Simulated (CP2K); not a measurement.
**PM3 run of CH3Cl (chloromethane)**

What is the vertical ionisation energy of CH3Cl (chloromethane) at PM3? 

Program for the calculation: CP2K 2026.2.

12 further runs of the same task are left out: 10 that didn't finish, 2 set aside as unsound or not needed.

**Experimental background.**

NIST CCCBDB quotes, for the gas: vertical ionisation energy 11.29 eV; dipole moment 1.87 D.

The runs below are set against these values where they give the same quantity.

### Step 1. The structure to begin with

The species is CH3Cl (5 atoms), meant as a singlet with charge 0. SMILES: `CCl`. The coordinates come from a PBE0-D4/def2-TZVP relaxation.

Bond lengths: C1–Cl2 1.773 Å, C1–H3 1.087 Å, C1–H4 1.088 Å, C1–H5 1.088 Å. Angles: Cl2–C1–H3 108.7°, Cl2–C1–H4 108.7°, Cl2–C1–H5 108.6°, H3–C1–H4 110.3°, H3–C1–H5 110.3°, H4–C1–H5 110.3°.

### Step 2. The energy at PM3

molecule.inp

```
&GLOBAL
  PROJECT_NAME molecule
  RUN_TYPE ENERGY
  PRINT_LEVEL MEDIUM
&END GLOBAL
&FORCE_EVAL
  METHOD Quickstep
  &DFT
    ! Quickstep
    &QS
      METHOD PM3
      EPS_DEFAULT 1.0E-10
      &SE
        &COULOMB
          CUTOFF [angstrom] 50
          RC_RANGE [angstrom] 0
        &END COULOMB
        &EXCHANGE
          CUTOFF [angstrom] 50
          RC_RANGE [angstrom] 0
        &END EXCHANGE
      &END SE
    &END QS
    &POISSON
      PERIODIC NONE
      POISSON_SOLVER ANALYTIC
    &END POISSON
    &SCF
      SCF_GUESS ATOMIC
      EPS_SCF 1.0E-06
      MAX_SCF 80
      ADDED_MOS 8
      &DIAGONALIZATION
        ALGORITHM STANDARD
      &END DIAGONALIZATION
      &MIXING
        METHOD DIRECT_P_MIXING
        ALPHA 0.4
      &END MIXING
    &END SCF
    &PRINT
      &MOMENTS
        PERIODIC F
        REFERENCE COM
        MAX_MOMENT 1
      &END MOMENTS
      &MO ON
        ENERGIES T
        OCCUPATION_NUMBERS T
        NDIGITS 6
        &EACH
          QS_SCF 0
        &END EACH
        ADD_LAST NUMERIC
      &END MO
      &HIRSHFELD OFF
      &END HIRSHFELD
    &END PRINT
  &END DFT
  ! structure
  &SUBSYS
    ! vacuum box
    &CELL
      ABC 10.3 9.7 9.6
      PERIODIC NONE
    &END CELL
    &COORD
      SCALED T
      C    0.45965049   0.48534536   0.49885417
      Cl   0.61404854   0.45433505   0.42345833
      H    0.44373786   0.41056186   0.58150000
      H    0.38595146   0.47430412   0.41850000
      H    0.45839806   0.58943814   0.54091667
    &END COORD
  &END SUBSYS
&END FORCE_EVAL
```

Launch:

```
$ OMP_NUM_THREADS=1 cp2k.psmp molecule.inp > molecule.out
```

Log:

```text
CP2K| version string:                                       CP2K version 2026.2
[...]
 GLOBAL| Method name                                                        CP2K
[...]
 GLOBAL| Run type                                                         ENERGY
[...]
 *** WARNING in qs_environment.F:2210 :: More added MOs requested than     ***
 *** available. The full set of unoccupied MOs will be used. Use           ***
 *** 'ADDED_MOS -1' to always use all available MOs and to get rid of this ***
[...]
                             - Atoms:                                          5
[...]
                             - Spherical basis functions:                     11
[...]
 Number of electrons:                                                         14
[...]
     1 P_Mix/Diag. 0.40E+00    0.0     0.78156249       -14.9224171274 -1.49E+01
[...]
    15 DIIS/Diag.  0.26E-06    0.0     0.00000064       -17.7029299045 -1.64E-11
  *** SCF run converged in    15 steps ***
  Core-core repulsion energy [eV]:                            459.78660155754017
  Core Hamiltonian energy [eV]:                              -711.59834495782536
  Two-electron integral energy [eV]:                         -459.81895523179742
  Electronic energy [eV]:                                    -941.50782257372396
  Total energy [eV]:                                         -481.72122101618390
  Atomic reference energy [eV]:                               481.09051360885394
  Heat of formation [kcal/mol]:                               -14.54445948702041
[...]
 SE_DIPOLE| Moment [Debye]          1.27508350      -0.24120048      -0.58030591
 SE_DIPOLE| Derivative [a.u.]       0.00000000       0.00000000       0.00000000
 ENERGY| Total FORCE_EVAL ( QS ) energy [hartree]            -17.702929904467840
[...]
```

Run time: 0.24 s. Hardware: 1 thread of Arm Neoverse V1, shared host.

### Step 3. The doublet cation, same level

calc.inp

```
&GLOBAL
 PROJECT_NAME calc
 RUN_TYPE ENERGY
 PRINT_LEVEL MEDIUM
&END GLOBAL

&FORCE_EVAL
 METHOD Quickstep
 &DFT
  CHARGE 1
  MULTIPLICITY 2
  LSD T
  &QS
   METHOD PM3
   EPS_DEFAULT 1.0E-10
   &SE
    &COULOMB
     CUTOFF [angstrom] 50
     RC_RANGE [angstrom] 0
    &END COULOMB
    &EXCHANGE
     CUTOFF [angstrom] 50
     RC_RANGE [angstrom] 0
    &END EXCHANGE
   &END SE
  &END QS
  &POISSON
   PERIODIC NONE
   POISSON_SOLVER ANALYTIC
  &END POISSON
  &SCF
   SCF_GUESS ATOMIC
   EPS_SCF 1.0E-06
   MAX_SCF 80
   ADDED_MOS 8
   &DIAGONALIZATION
    ALGORITHM STANDARD
   &END DIAGONALIZATION
   &MIXING
    METHOD DIRECT_P_MIXING
    ALPHA 0.4
   &END MIXING
  &END SCF
  &PRINT
   &MOMENTS
    PERIODIC F
    REFERENCE COM
    MAX_MOMENT 1
   &END MOMENTS
   &MO ON
    ENERGIES T
    OCCUPATION_NUMBERS T
    NDIGITS 6
    &EACH
     QS_SCF 0
    &END EACH
    ADD_LAST NUMERIC
   &END MO
   &HIRSHFELD OFF
   &END HIRSHFELD
  &END PRINT
 &END DFT
 &SUBSYS
  &CELL
   ABC [angstrom] 10.3 9.7 9.6
   PERIODIC NONE
  &END CELL
  &COORD
   SCALED T
   C    0.45965049   0.48534536   0.49885417
   Cl   0.61404854   0.45433505   0.42345833
   H    0.44373786   0.41056186   0.58150000
   H    0.38595146   0.47430412   0.41850000
   H    0.45839806   0.58943814   0.54091667
  &END COORD
 &END SUBSYS
&END FORCE_EVAL
```

Launch:

```
$ OMP_NUM_THREADS=1 cp2k.psmp -i calc.inp > calc.out 2>&1
```

Log:

```text
CP2K| version string:                                       CP2K version 2026.2
[...]
 GLOBAL| Method name                                                        CP2K
[...]
 GLOBAL| Run type                                                         ENERGY
[...]
 *** WARNING in qs_environment.F:2191 :: More ADDED_MOs requested for beta ***
 *** spin than available.                                                  ***
 *** WARNING in qs_environment.F:2210 :: More added MOs requested than     ***
 *** available. The full set of unoccupied MOs will be used. Use           ***
 *** 'ADDED_MOS -1' to always use all available MOs and to get rid of this ***
[...]
                             - Atoms:                                          5
[...]
                             - Spherical basis functions:                     11
[...]
 Number of electrons:                                                          7
[...]
     1 P_Mix/Diag. 0.40E+00    0.0     0.39142827       -14.3490404457 -1.43E+01
[...]
    18 DIIS/Diag.  0.27E-06    0.0     0.00000054       -17.3222822545 -5.64E-12
  *** SCF run converged in    18 steps ***
  Core-core repulsion energy [eV]:                            459.78660155754017
  Core Hamiltonian energy [eV]:                              -665.52570563556469
  Two-electron integral energy [eV]:                         -531.24833524223209
  Electronic energy [eV]:                                    -931.14987325668085
  Total energy [eV]:                                         -471.36327169914068
  Atomic reference energy [eV]:                               481.09051360885394
  Heat of formation [kcal/mol]:                               224.31554510387306
[...]
 SE_DIPOLE| Moment [Debye]         -0.37165502       0.00160163       0.25427521
 SE_DIPOLE| Derivative [a.u.]       0.00000000       0.00000000       0.00000000
 ENERGY| Total FORCE_EVAL ( QS ) energy [hartree]            -17.322282254512047
[...]
```

Run time: 0.26 s. Hardware: 1 thread of Arm Neoverse V1, shared host.

### Step 4. Results

At PM3:

| quantity | value |
| --- | --- |
| singlet CH3Cl: total energy | -17.70293 Eh |
| singlet CH3Cl: dipole moment | 1.42 D |
| singlet CH3Cl: HOMO energy | -10.49 eV |
| singlet CH3Cl: LUMO energy | 1.29 eV |
| singlet CH3Cl: HOMO–LUMO gap | 11.78 eV |
| singlet CH3Cl: heat of formation | -14.5 kcal/mol |
| doublet cation: total energy | -17.32228 Eh |
| doublet cation: HOMO energy (highest over α and β) | -17.46 eV |
| doublet cation: LUMO energy (lowest over α and β) | -10.22 eV |
| doublet cation: heat of formation | 224.3 kcal/mol |
| vertical ionisation energy (to the doublet cation) | 10.358 eV |

The vertical ionisation energy comes to 10.36 eV (239 kcal/mol). The measured vertical value is 11.29 eV (NIST CCCBDB): this level is 0.93 eV (8 %) too low. The measured dipole moment is 1.87 D (NIST CCCBDB); the computed value is 0.45 D (24 %) too low.
